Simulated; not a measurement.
For fcc Ni, revPBE (PAW) gives:

| Item | Value |
|---|---|
| lattice parameter a | 3.543 Å |
| bulk modulus | 184 GPa |
| magnetic moment | 0.66 μB |

What does r²SCAN-D4 (plane waves, PAW) give for the same quantities?


- lattice constant a: 3.467 Å (drops by 2.1 %)
- bulk modulus: 225 GPa (increases by 22 %)
- magnetic moment: 0.73 μB (grows by 0.07 μB)

For comparison: lattice constant a 3.508 Å (measured, static lattice: zero-point anharmonic expansion removed; as tabulated in Mejia-Rodriguez and Trickey (2018), arXiv:1807.09216); bulk modulus 192 GPa (measured, 0 K value with the zero-point phonon effect removed, our sources range from 186 to 195; as tabulated in Mejia-Rodriguez and Trickey (2018), arXiv:1807.09216).

Changes are worked out from the printed values.

Unless a cell is named, each level is at its own relaxed cell (revPBE 11.12, r²SCAN-D4 10.42 Å³/atom).

Spin-polarised runs: revPBE (parallel moments), r²SCAN-D4 (parallel moments).

The program's density-functional and Hartree–Fock values are scalar-relativistic unless marked +SOC, with PAW data made under PBE.
